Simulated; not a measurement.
MgAl₂O₄ (spinel, Fd-3m), PBEsol in a plane-wave PAW code, all energies at zero smearing, with the estimated change up to a 700 eV cutoff added, with one set of potentials and settings (totals compare only within such a set). Cell of 14 atoms (2 Mg, 4 Al, 8 O): -10431.237 eV.

```
element                            reference phase  E (eV/atom)
-------  -----------------------------------------  -----------
Mg                   P6_3/mmc, 2 atoms in the cell   -1912.0525
Al                      Fm-3m, 1 atoms in the cell    -524.5512
O        C2/m, 4 atoms in the cell, spin-polarised    -558.3609
```

Formation energy per atom, worked out: (-10431.237 − 2×(-1912.0525) − 4×(-524.5512) − 8×(-558.3609))/14 = -3.003 eV/atom (-290 kJ per mol of atoms), at 0 K, without zero-point energy or fitted corrections.

Measured, for comparison: ΔH_f (eV/atom) -3.40 [room temperature; 298 K; as given in arXiv:1811.08952] against -3.00. The calculation is for a static lattice.

The cell was relaxed with PBEsol under the symmetry of its start. The references are the lowest solids computed at this level, not always the standard phases (solids in place of the gases).

Potentials: the earlier of the program's two PAW sets. The files were generated under PBE; for other functionals the program regenerates the frozen cores, and for LDA and PBEsol the local potential too.
